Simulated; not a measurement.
Se, first-principles data

Se:
```
Se
1.0
    4.35988     0.00000     0.00000
   -2.17994     3.77577     0.00000
    0.00000     0.00000     5.01269
Se
3
Direct
  0.22439   0.00000   0.83333
  0.00000   0.22439   0.16667
  0.77561   0.77561   0.50000
```

Space group P3_121 (No. 152), trigonal Se type; conventional cell a = b = 4.360 Å, c = 5.013 Å, α = β = 90.00°, γ = 120.00°.

Method: r²SCAN+D4 (plane waves, PAW). The cell and atoms are relaxed at this level. Other levels are named where they apply.

Cell and energy:

```
Property             Result
---------------  ----------
Volume per atom    27.51 Å³
Density          4.77 g/cm³
```

Electronic structure:

```
Property                                                                    Value
----------------------------------------  ---------------------------------------
Band gap                                                       1.17 eV (indirect)
Valence-band maximum                      on the L–H line, 25 % of the way from L
Conduction-band minimum                               at H (2 equivalent valleys)
Smallest direct gap on the standard path                                  1.35 eV
```

Measured values beside these (the calculation is for a static lattice, so differences also hold thermal and zero-point effects unless the basis says static lattice):

| quantity | measured | r²SCAN+D4 | basis and source |
|---|---|---|---|
| gap (eV) | 1.95 | 1.17 (no spin–orbit coupling) | optical gap; temperature not stated; as given in Hadeel Moustafa, Jiban Kangsabanik, Fabian Bertoldo et al., Physical Review Materials (2024), arXiv:2306.05092 |

The r²SCAN+D4 relaxation kept the symmetry of its start. Scalar-relativistic: spin–orbit coupling is off unless named, which matters more the heavier the elements.

Potentials: the earlier of the program's two PAW sets. The files were generated under PBE; for other functionals the program regenerates the frozen cores, and for LDA and PBEsol the local potential too.
